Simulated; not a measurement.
PbO, first-principles data

PbO:
```xyz
4
Lattice="3.9437 0.0000 0.0000 0.0000 3.9437 0.0000 0.0000 0.0000 4.8929" Properties=species:S:1:pos:R:3 pbc="T T T"
Pb     1.9718     0.0000     1.1782
Pb     0.0000     1.9718     3.7148
O      1.9718     1.9718     0.0000
O      0.0000     0.0000     0.0000
```

Space group P4/nmm (No. 129); conventional cell a = b = 3.9437 Å, c = 4.8929 Å, α = β = γ = 90.00°.

Method: LDA in a plane-wave PAW code. Geometry: relaxed at this level of theory. Other levels are named where they apply.

### Cell and energy

```yaml
volume_per_atom: 19.02 Å³
density: 9.74 g/cm³
Formation energy from the elements (no fitted shifts): -1.14 eV/atom
```

### Electronic structure

```yaml
band_gap: 1.05 eV (indirect)
valence_band_maximum: on the M–Γ line, 82 % of the way from M
conduction_band_minimum: at M
smallest_direct_gap_on_the_standard_path: 2.19 eV
hole_effective_mass: 1.5, 1.8, 13 mₑ (principal values)
```

### Mechanics

```yaml
Bulk modulus (Birch–Murnaghan fit): 24.6 GPa
Pressure derivative B′: 9.0
Elastic constants (relaxed ions, GPa): C11 = 80.4, C12 = 75.5, C13 = 19.1, C33 = 24.9, C44 = 20.0, C66 = 63.4
mechanical_stability: stable (all eigenvalues of C positive)
```

### Dielectric response

```yaml
Electronic dielectric constant ε∞ (DFPT): 7.03 (xx = yy), 6.39 (zz)
Static dielectric constant ε0 (ions relaxed, cell fixed): 19.3 (xx = yy), 9.59 (zz)
Born charges (a third of the trace): Pb +2.91, O -2.91 e
```

### Phonons

```yaml
Highest zone-centre frequency (without LO–TO term): 422 cm^-1
zone_centre_stability: no imaginary mode at Γ
dynamical_stability_on_the_path: stable (no imaginary branch)
zero_point_energy: 41.6 meV/atom
Vibrational entropy at 300 K: 32.9 J/(K·mol of atoms)
```

Measured values beside these (the calculation is for a static lattice, so differences also hold thermal and zero-point effects unless the basis says static lattice):

```tsv
quantity	measured	LDA	basis and source
gap (eV)	2.03	1.05 (no spin–orbit coupling)	optical gap; temperature not stated; as given in Jiangang He, Cesare Franchini, Journal of Physics Condensed Matter (2017), arXiv:1706.08159
a (Å)	3.975	3.944	room temperature; as given in P. Canepa, P. Ugliengo, M. Alfredsson, The Journal of Physical Chemistry C (2012), arXiv:1204.2842
c (Å)	5.023	4.893	room temperature; as given in P. Canepa, P. Ugliengo, M. Alfredsson, The Journal of Physical Chemistry C (2012), arXiv:1204.2842
B₀ (GPa)	23.1	24.6	temperature not stated; as given in P. Canepa, P. Ugliengo, M. Alfredsson, The Journal of Physical Chemistry C (2012), arXiv:1204.2842
ΔH_f (eV/atom)	-1.14	-1.14	room temperature; 298 K; as given in arXiv:1811.08952
```

The LDA relaxation kept the symmetry of its start. A crystal of weakly bound layers computed without a dispersion correction: the cell and the soft elastic constants depend strongly on that. The references are the lowest solids computed at this level, not always the standard phases (solids in place of the gases). Spin–orbit coupling is left out wherever it is not named.

Potentials: the later of the program's two PAW sets.
